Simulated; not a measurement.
In DFT-PBE with PAW potentials, BAs in the zinc blende structure (F-43m) relaxes to a = 4.809 Å. As has 4 nearest neighbours from 2.08 Å (tetrahedral); B has 4 nearest neighbours from 2.08 Å (tetrahedral). Against the elements it lies at -0.027 eV/atom, with no fitted shifts.

It is gapped at this level: 1.20 eV (indirect). The valence maximum lies at Γ and the conduction minimum on the Γ–X line, 80 % of the way from Γ (6 equivalent valleys). The screened hybrid HSE06 puts the gap at 1.84 eV. Gap from PBE with spin–orbit coupling: 1.14 eV. The electron mass is 0.22, 0.22, 1.1 mₑ (principal values).

An equation-of-state fit gives a bulk modulus of 131 GPa. The relaxed-ion elastic constants in GPa are C11 = 267, C12 = 63.7, C44 = 145. The elastic constants imply a Debye temperature near 673 K. Perturbation theory gives ε∞ = 9.86. Letting the ions move raises it to ε0 = 9.94. Born charges are As +0.44, B -0.44 e. The phonon dispersion is stable (no imaginary branch). Without the LO–TO term the highest mode at Γ lies at 677 cm⁻¹. Bader charges are As -0.12, B +0.12 e.

Measured, for comparison: gap (eV) 1.82 [indirect, absorption edge; room temperature; sources disagree; as given in Joon Sang Kang, Man Li, Huan Wu et al., Applied Physics Letters (2019), arXiv:1911.11281] against 1.20 (1.14 with spin–orbit coupling); HSE06 1.84; a (Å) 4.777 [room temperature; as given in M J Lucero, T M Henderson, G E Scuseria, Journal of Physics Condensed Matter (2012), arXiv:1111.4515] against 4.809; B₀ (GPa) 142 [temperature not stated; as given in PMC11618452 (zinc blende boron arsenide), quoting Tian et al.] against 131. The calculation is for a static lattice.

The PBE relaxation kept the symmetry of its start. The references are the lowest solids computed at this level, not always the standard phases. Spin–orbit coupling is left out wherever it is not named.

Potentials: the later of the program's two PAW sets.
